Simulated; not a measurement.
According to DFT-PBE with PAW potentials, W in the bcc (W type) structure (Im-3m) relaxes to a = 3.184 Å.

Electronic character: metallic (no gap). Gap from PBE with spin–orbit coupling: none (metallic).

The bulk modulus is 304 GPa.

Measured, for comparison: a (Å) 3.160 [static lattice; 0 K; as given in Daniel Mejia-Rodriguez, S. B. Trickey, Physical review. B. (2018), arXiv:1807.09216] against 3.184; B₀ (GPa) 312 [static lattice; 0 K; as given in Vázquez-Parga, Fernández-Martínez, Viñes, J. Chem. Theory Comput. (2023), doi:10.1021/acs.jctc.3c00612] against 304. The calculation is for a static lattice.

Symmetry was held in the PBE relaxation. The run is not spin-polarised. Scalar-relativistic: spin–orbit coupling is off unless named, which matters more the heavier the elements.

Potentials: the earlier of the program's two PAW sets.
